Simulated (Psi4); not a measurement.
# C3H5Cl (SMILES C/C=C/Cl) at TPSSh/cc-pVDZ, part 2 of 2

Psi4 1.11. The steps go on from the part before.

## 3. The triplet: a single-point energy at UTPSSh/cc-pVDZ

File calc.py:

```python
import psi4

psi4.set_memory(2200000000)
psi4.set_num_threads(1)
psi4.core.set_output_file('psi4.out', False)

m = psi4.geometry("""
0 3
C      0.174030     1.081720    -0.481760
C      0.079560    -0.394680    -0.311190
C     -0.271700    -0.974230     0.824660
Cl    -0.380880    -2.682470     1.023190
H     -0.499480     1.426620    -1.272190
H     -0.080490     1.611010     0.438130
H      1.185800     1.376040    -0.776810
H      0.312930    -1.019920    -1.168380
H     -0.519780    -0.424080     1.724330
symmetry c1
""")

psi4.set_options({
    'basis': 'cc-pVDZ',
    'reference': 'uks',
    'puream': True,
    'e_convergence': 1e-09,
    'd_convergence': 1e-08,
    'scf_type': 'pk',
    'dft_radial_points': 99,
    'dft_spherical_points': 590,
    'maxiter': 100,
})

E, wfn = psi4.energy('TPSSH', return_wfn=True)
psi4.oeprop(wfn, 'LOWDIN_CHARGES', 'MAYER_INDICES', 'DIPOLE', title='TPSSH')
print('E =', round(E, 9))
for k, v in sorted(psi4.core.scalar_variables().items()):
    print(f'{k:45s} {v:18.10f}')
```

On the command line:

```console
$ python calc.py
```

psi4.out:

```text
=> Loading Basis Set <=

    Name: CC-PVDZ
    Role: ORBITAL
    Keyword: BASIS

         ---------------------------------------------------------
                                   SCF
                              UKS Reference
                        1 Threads,   2098 MiB Core
         ---------------------------------------------------------

  ==> Geometry <==

    Molecular point group: c1
    Full point group: C1

    Geometry (in Angstrom), charge = 0, multiplicity = 3:

       Center              X                  Y                   Z               Mass
    ------------   -----------------  -----------------  -----------------  -----------------
         C            0.346829684334     2.321803911783    -0.943515812859    12.000000000000
         C            0.252359684334     0.845403911783    -0.772945812859    12.000000000000
         C           -0.098900315666     0.265853911783     0.362904187141    12.000000000000
         CL          -0.208080315666    -1.442386088217     0.561434187141    34.968852682000
         H           -0.326680315666     2.666703911783    -1.733945812859     1.007825032230
         H            0.092309684334     2.851093911783    -0.023625812859     1.007825032230
         H            1.358599684334     2.616123911783    -1.238565812859     1.007825032230
         H            0.485729684334     0.220163911783    -1.630135812859     1.007825032230
         H           -0.346980315666     0.816003911783     1.262574187141     1.007825032230

  Running in c1 symmetry.

  Rotational constants: A =      1.40586  B =      0.08227  C =      0.07886 [cm^-1]
  Rotational constants: A =  42146.75909  B =   2466.48034  C =   2364.04210 [MHz]
  Nuclear repulsion =  142.331544706865827

  Charge       = 0
  Multiplicity = 3
  Electrons    = 40
  Nalpha       = 21
  Nbeta        = 19

  ==> Algorithm <==

  SCF Algorithm Type is PK.
  DIIS enabled.
  MOM disabled.
  Fractional occupation disabled.
  Guess Type is SAD.
  Energy threshold   = 1.00e-09
  Density threshold  = 1.00e-08
  Integral threshold = 1.00e-12

  ==> Primary Basis <==

  Basis Set: CC-PVDZ
    Blend: CC-PVDZ
    Number of shells: 41
    Number of basis functions: 85
    Number of Cartesian functions: 89
    Spherical Harmonics?: true
    Max angular momentum: 2

  ==> DFT Potential <==

   => LibXC <=

    Version 7.1.2

   => Composite Functional: TPSSH <=

    TPSSh Hyb-GGA Exchange-Correlation Functional

    Deriv               =              1
    GGA                 =           TRUE
    Meta                =           TRUE

    Exchange Hybrid     =           TRUE
    MP2 Hybrid          =          FALSE

   => Exchange Functionals <=

    0.9000   Tao, Perdew, Staroverov & Scuseria

   => Exact (HF) Exchange <=

    0.1000               HF

   => Correlation Functionals <=

    1.0000   Tao, Perdew, Staroverov & Scuseria

   => LibXC Density Thresholds  <==

    XC_HYB_MGGA_XC_TPSSH:  1.00E-15

   => Molecular Quadrature <=

    Radial Scheme          =       TREUTLER
    Pruning Scheme         =           NONE
    Nuclear Scheme         =       TREUTLER

    Blocking Scheme        =         OCTREE
    BS radius alpha        =              1
    Pruning alpha          =              1
    Radial Points          =             99
    Spherical Points       =            590
    Total Points           =         492203
    Total Blocks           =           3470
    Max Points             =            256
    Max Functions          =             85
    Weights Tolerance      =       1.00E-15

  ==> Integral Setup <==

  Using in-core PK algorithm.
   Calculation information:
      Number of atoms:                   9
      Number of AO shells:              41
      Number of primitives:            141
      Number of atomic orbitals:        89
      Number of basis functions:        85

      Integral cutoff                 1.00e-12
      Number of threads:                 1

  Performing in-core PK
  Using 13362680 doubles for integral storage.
  We computed 353775 shell quartets total.
  Whereas there are 371091 unique shell quartets.

  ==> DiskJK: Disk-Based J/K Matrices <==

    J tasked:                  Yes
    K tasked:                  Yes
    wK tasked:                  No
    Memory [MiB]:              398
    Schwarz Cutoff:          1E-12

  Cached 33.3% of DFT collocation blocks in 0.890 [GiB].

  Minimum eigenvalue in the overlap matrix is 2.7079588278E-03.
  Reciprocal condition number of the overlap matrix is 5.0371730582E-04.
    Using symmetric orthogonalization.

  ==> Pre-Iterations <==

  SCF Guess: Superposition of Atomic Densities via on-the-fly atomic UHF (no occupation information).

   -------------------------
    Irrep   Nso     Nmo
   -------------------------
     A         85      85
   -------------------------
    Total      85      85
   -------------------------

  ==> Iterations <==

                        Total Energy        Delta E     RMS |[F,P]|

   @UKS iter SAD:  -577.14982714171788   -5.77150e+02   0.00000e+00
   @UKS iter   1:  -576.79936528909786    3.50462e-01   1.12642e-02 DIIS/ADIIS
   @UKS iter   2:  -575.61111995401245    1.18825e+00   1.92353e-02 DIIS/ADIIS
   @UKS iter   3:  -577.36677688038856   -1.75566e+00   2.30450e-03 DIIS/ADIIS
   @UKS iter   4:  -577.38371257219478   -1.69357e-02   1.22054e-03 DIIS/ADIIS
   @UKS iter   5:  -577.38916387690529   -5.45130e-03   3.03871e-04 DIIS/ADIIS
   @UKS iter   6:  -577.38958570991576   -4.21833e-04   1.26017e-04 DIIS/ADIIS
   @UKS iter   7:  -577.38966135605017   -7.56461e-05   2.59766e-05 DIIS
   @UKS iter   8:  -577.38966475123220   -3.39518e-06   1.08272e-05 DIIS
   @UKS iter   9:  -577.38966540754166   -6.56309e-07   2.91988e-06 DIIS
   @UKS iter  10:  -577.38966546316908   -5.56274e-08   1.24198e-06 DIIS
   @UKS iter  11:  -577.38966546867937   -5.51029e-09   6.21145e-07 DIIS
   @UKS iter  12:  -577.38966547032555   -1.64619e-09   1.96692e-07 DIIS
   @UKS iter  13:  -577.38966547050870   -1.83149e-10   3.30673e-08 DIIS
   @UKS iter  14:  -577.38966547051723   -8.52651e-12   1.40589e-08 DIIS
   @UKS iter  15:  -577.38966547051837   -1.13687e-12   4.01959e-09 DIIS
  Energy and wave function converged.

  ==> Post-Iterations <==

   Electrons on quadrature grid:
      Nalpha   =   21.0000002751 ; deviation = 2.751e-07
      Nbeta    =   19.0000002509 ; deviation = 2.509e-07
      Ntotal   =   40.0000005259 ; deviation = 5.259e-07

   @Spin Contamination Metric:   9.246081005E-03
   @S^2 Expected:                2.000000000E+00
   @S^2 Observed:                2.009246081E+00
   @S   Expected:                1.000000000E+00
   @S   Observed:                1.000000000E+00

    Orbital Energies [Eh]
    ---------------------

    Alpha Occupied:

       1A   -101.401395     2A    -10.166274     3A    -10.132324
       4A    -10.125129     5A     -9.391508     6A     -7.138952
       7A     -7.132933     8A     -7.128959     9A     -0.865557
      10A     -0.776712    11A     -0.670564    12A     -0.556809
      13A     -0.461987    14A     -0.436259    15A     -0.420194
      16A     -0.374250    17A     -0.368368    18A     -0.350384
      19A     -0.300813    20A     -0.275396    21A     -0.084838

    Alpha Virtual:

      22A      0.029205    23A      0.081700    24A      0.087634
      25A      0.125838    26A      0.131090    27A      0.142798
      28A      0.232574    29A      0.307999    30A      0.393643
      31A      0.413950    32A      0.417697    33A      0.453933
      34A      0.483989    35A      0.497088    36A      0.500981
      37A      0.533923    38A      0.559375    39A      0.565734
[... 13 lines of this table left out ...]
      79A      2.262632    80A      2.284613    81A      2.436750
      82A      2.506462    83A      2.582114    84A      2.680063
      85A      2.871793

    Beta Occupied:

       1A   -101.400318     2A    -10.150777     3A    -10.133555
       4A    -10.109246     5A     -9.390542     6A     -7.138973
       7A     -7.129032     8A     -7.128405     9A     -0.847125
      10A     -0.753480    11A     -0.653932    12A     -0.532473
      13A     -0.450573    14A     -0.427153    15A     -0.393785
      16A     -0.367506    17A     -0.346356    18A     -0.328739
      19A     -0.297579

    Beta Virtual:

      20A     -0.155088    21A      0.049227    22A      0.058709
      23A      0.086456    24A      0.097410    25A      0.136516
      26A      0.138142    27A      0.151411    28A      0.246251
      29A      0.319244    30A      0.401585    31A      0.424278
      32A      0.445035    33A      0.480199    34A      0.511207
      35A      0.524560    36A      0.534852    37A      0.574683
[... 14 lines of this table left out ...]
      80A      2.304012    81A      2.442710    82A      2.516999
      83A      2.606222    84A      2.717075    85A      2.920094

    Final Occupation by Irrep:
              A
    DOCC [    19 ]
    SOCC [     2 ]
    NA   [    21 ]
    NB   [    19 ]

  @UKS Final Energy:  -577.38966547051837

   => Energetics <=

    Nuclear Repulsion Energy =            142.3315447068658273
    One-Electron Energy =               -1074.2270887130014216
    Two-Electron Energy =                 396.5026983888382119
    DFT Exchange-Correlation Energy =     -41.9968198532208703
    Empirical Dispersion Energy =           0.0000000000000000
    VV10 Nonlocal Energy =                  0.0000000000000000
    Total Energy =                       -577.3896654705183664

  UHF NO Occupations:
  HONO-2 :   19  A 1.9981884
  HONO-1 :   20  A 1.0000000
  HONO-0 :   21  A 1.0000000
  LUNO+0 :   22  A 0.0018116
  LUNO+1 :   23  A 0.0012102
  LUNO+2 :   24  A 0.0005222
  LUNO+3 :   25  A 0.0004035

Computation Completed

Properties will be evaluated at   0.000000,   0.000000,   0.000000 [a0]

Properties computed using the SCF density matrix

 Multipole Moments:

 ------------------------------------------------------------------------------------
     Multipole            Electronic (a.u.)      Nuclear  (a.u.)        Total (a.u.)
 ------------------------------------------------------------------------------------

 L = 1.  Multiply by 2.5417464519 to convert [e a0] to [Debye]
 Dipole X            :         -1.3240070            1.3744873            0.0504803
 Dipole Y            :         -9.3967683            9.9170871            0.5203188
 Dipole Z            :          3.5486869           -3.6673207           -0.1186338
 Magnitude           :                                                    0.5360540

 ------------------------------------------------------------------------------------

	total time  =        143 seconds =       2.38 minutes

Properties will be evaluated at   0.000000,   0.000000,   0.000000 [a0]

Properties computed using the TPSSH density matrix

 Multipole Moments:

 ------------------------------------------------------------------------------------
     Multipole            Electronic (a.u.)      Nuclear  (a.u.)        Total (a.u.)
 ------------------------------------------------------------------------------------

 L = 1.  Multiply by 2.5417464519 to convert [e a0] to [Debye]
 Dipole X            :         -1.3240070            1.3744873            0.0504803
 Dipole Y            :         -9.3967683            9.9170871            0.5203188
 Dipole Z            :          3.5486869           -3.6673207           -0.1186338
 Magnitude           :                                                    0.5360540

 ------------------------------------------------------------------------------------
  Lowdin Charges: (a.u.)
   Center  Symbol    Alpha    Beta     Spin     Total
       1     C     3.03468  3.02502  0.00966 -0.05970
       2     C     3.47515  2.59525  0.87990 -0.07040
       3     C     3.51680  2.67023  0.84657 -0.18703
       4    CL     8.49760  8.32814  0.16946  0.17427
       5     H     0.49975  0.45866  0.04109  0.04159
       6     H     0.48451  0.48510 -0.00059  0.03038
       7     H     0.49976  0.45866  0.04110  0.04158
       8     H     0.49416  0.48814  0.00602  0.01770
       9     H     0.49758  0.49080  0.00678  0.01162

  Total alpha = 21.00000, Total beta = 19.00000, Total charge = -0.00000

  Mayer Bond Indices:

  Total Bond Index:
  Irrep: 1 Size: 9 x 9

                 1                   2                   3                   4                   5

    1     0.00000000000000     1.12929054275197     0.00005312323508     0.01793422778670     0.94271066152135
    2     1.12929054275197     0.00000000000000     0.94729326748992     0.01945380454988     0.02752132205876
    3     0.00005312323508     0.94729326748992     0.00000000000000     1.19364387688325     0.00517427911561
    4     0.01793422778670     0.01945380454988     1.19364387688325     0.00000000000000     0.00338233239904
    5     0.94271066152135     0.02752132205876     0.00517427911561     0.00338233239904     0.00000000000000
    6     0.96416092804471     0.01511902231159    -0.00288155298696     0.00121360593561    -0.00633169060953
    7     0.94271279210311     0.02752208607734     0.00517467922597     0.00337952936033    -0.00574200219392
    8    -0.00616732303890     0.95549660291791     0.00008832947026     0.00800375131330    -0.00092979076349
    9    -0.00420400130024     0.00694212619809     0.95755268217698    -0.00115288359738    -0.00007107652669

                 6                   7                   8                   9

    1     0.96416092804471     0.94271279210311    -0.00616732303890    -0.00420400130024
    2     0.01511902231159     0.02752208607734     0.95549660291791     0.00694212619809
    3    -0.00288155298696     0.00517467922597     0.00008832947026     0.95755268217698
    4     0.00121360593561     0.00337952936033     0.00800375131330    -0.00115288359738
    5    -0.00633169060953    -0.00574200219392    -0.00092979076349    -0.00007107652669
    6     0.00000000000000    -0.00633174923460     0.01334231079044     0.00769318395741
    7    -0.00633174923460     0.00000000000000    -0.00093050291089    -0.00007099488799
    8     0.01334231079044    -0.00093050291089     0.00000000000000     0.02273433970036
    9     0.00769318395741    -0.00007099488799     0.02273433970036     0.00000000000000

  Alpha Contribution:
  Irrep: 1 Size: 9 x 9

                 1                   2                   3                   4                   5

    1     0.00000000000000     0.55006615428468    -0.00336593114949     0.00889890975294     0.48314996809668
    2     0.55006615428468     0.00000000000000     0.43415280467769    -0.00474382029859     0.00193178965016
    3    -0.00336593114949     0.43415280467769     0.00000000000000     0.48586117691271     0.00271368967459
    4     0.00889890975294    -0.00474382029859     0.48586117691271     0.00000000000000     0.00084643753869
    5     0.48314996809668     0.00193178965016     0.00271368967459     0.00084643753869     0.00000000000000
    6     0.48179890886730     0.00744917978248    -0.00145684924632     0.00061962634845    -0.00317506233784
    7     0.48314447190729     0.00193843817904     0.00271518528442     0.00084428037278    -0.00632001898991
    8    -0.00316475965874     0.48548786805447    -0.00175946426446     0.00429705959940    -0.00031242158094
    9    -0.00177936160787     0.00205152363418     0.48332874170466     0.00002080549879    -0.00004089522062

                 6                   7                   8                   9

    1     0.48179890886730     0.48314447190729    -0.00316475965874    -0.00177936160787
    2     0.00744917978248     0.00193843817904     0.48548786805447     0.00205152363418
    3    -0.00145684924632     0.00271518528442    -0.00175946426446     0.48332874170466
    4     0.00061962634845     0.00084428037278     0.00429705959940     0.00002080549879
    5    -0.00317506233784    -0.00632001898991    -0.00031242158094    -0.00004089522062
    6     0.00000000000000    -0.00317443325175     0.00665227772980     0.00380863671312
    7    -0.00317443325175     0.00000000000000    -0.00031255402083    -0.00004087471968
    8     0.00665227772980    -0.00031255402083     0.00000000000000     0.01142148123589
    9     0.00380863671312    -0.00004087471968     0.01142148123589     0.00000000000000

  Beta Contribution:
  Irrep: 1 Size: 9 x 9

                 1                   2                   3                   4                   5

    1     0.00000000000000     0.57922438846728     0.00341905438457     0.00903531803376     0.45956069342467
    2     0.57922438846728     0.00000000000000     0.51314046281224     0.02419762484846     0.02558953240861
    3     0.00341905438457     0.51314046281224     0.00000000000000     0.70778269997054     0.00246058944102
    4     0.00903531803376     0.02419762484846     0.70778269997054     0.00000000000000     0.00253589486034
    5     0.45956069342467     0.02558953240861     0.00246058944102     0.00253589486034     0.00000000000000
    6     0.48236201917741     0.00766984252911    -0.00142470374064     0.00059397958717    -0.00315662827170
    7     0.45956832019582     0.02558364789829     0.00245949394155     0.00253524898755     0.00057801679599
    8    -0.00300256338015     0.47000873486344     0.00184779373473     0.00370669171390    -0.00061736918255
    9    -0.00242463969238     0.00489060256391     0.47422394047231    -0.00117368909617    -0.00003018130607

                 6                   7                   8                   9

    1     0.48236201917741     0.45956832019582    -0.00300256338015    -0.00242463969238
    2     0.00766984252911     0.02558364789829     0.47000873486344     0.00489060256391
    3    -0.00142470374064     0.00245949394155     0.00184779373473     0.47422394047231
    4     0.00059397958717     0.00253524898755     0.00370669171390    -0.00117368909617
    5    -0.00315662827170     0.00057801679599    -0.00061736918255    -0.00003018130607
    6     0.00000000000000    -0.00315731598285     0.00669003306063     0.00388454724429
    7    -0.00315731598285     0.00000000000000    -0.00061794889006    -0.00003012016830
    8     0.00669003306063    -0.00061794889006     0.00000000000000     0.01131285846446
    9     0.00388454724429    -0.00003012016830     0.01131285846446     0.00000000000000

  Atomic Valences:

 #  #
 Irrep: 1
      1:    3.986490951103775
      2:    3.128638774355455
      3:    3.106098684610105
      4:    1.245858244630708
      5:    0.965714035001132
      6:    0.985984058208664
      7:    0.965713837539342
      8:    0.991637717478992
      9:    0.989423375720526
```

The script printed:

```text
E = -577.389665471
CURRENT ENERGY                                   -577.3896654705
CURRENT REFERENCE ENERGY                         -577.3896654705
DD SOLVATION ENERGY                                 0.0000000000
DFT FUNCTIONAL TOTAL ENERGY                      -577.3896654705
DFT TOTAL ENERGY                                 -577.3896654705
DFT VV10 ENERGY                                     0.0000000000
DFT XC ENERGY                                     -41.9968198532
GRID ELECTRONS ALPHA                               21.0000002751
GRID ELECTRONS BETA                                19.0000002509
GRID ELECTRONS TOTAL                               40.0000005259
NUCLEAR REPULSION ENERGY                          142.3315447069
ONE-ELECTRON ENERGY                             -1074.2270887130
PCM POLARIZATION ENERGY                             0.0000000000
PE ENERGY                                           0.0000000000
SCF ITERATION ENERGY                             -577.3896654705
SCF ITERATIONS                                     15.0000000000
SCF TOTAL ENERGY                                 -577.3896654705
TWO-ELECTRON ENERGY                               396.5026983888
XC GRID RADIAL POINTS                              99.0000000000
XC GRID SPHERICAL POINTS                          590.0000000000
XC GRID TOTAL POINTS                           492203.0000000000
```

It took 2.4 min on 1 thread of Intel Xeon Platinum 8259CL at 2.50GHz (Skylake/Cascade Lake), shared host; peak memory 1.4 GiB.

## 4. What came out

This closing draws on all 2 parts.

At TPSSh/cc-pVDZ:

```
                                        quantity          value
                           singlet: total energy  -577.54274 Eh
                          singlet: dipole moment         1.90 D
                            singlet: HOMO energy       -6.36 eV
                            singlet: LUMO energy       -0.12 eV
                          singlet: HOMO–LUMO gap        6.24 eV
               singlet: largest force on an atom     0.656 eV/Å
                           triplet: total energy  -577.38967 Eh
                          triplet: dipole moment         1.36 D
     triplet: HOMO energy (highest over α and β)       -2.31 eV
                                   triplet: ⟨S²⟩          2.009
vertical energy of the triplet above the singlet       4.165 eV
```

At this shape the triplet lies 4.17 eV (402 kJ/mol) above the singlet. The largest force (singlet) is 0.66 eV/Å: the shape isn't a stationary point for this species at this level. At TPSSh/cc-pVDZ: Experiment gives 1.97 D for the dipole moment (NIST CCCBDB), so the computed value is 0.07 D (4 %) too low.
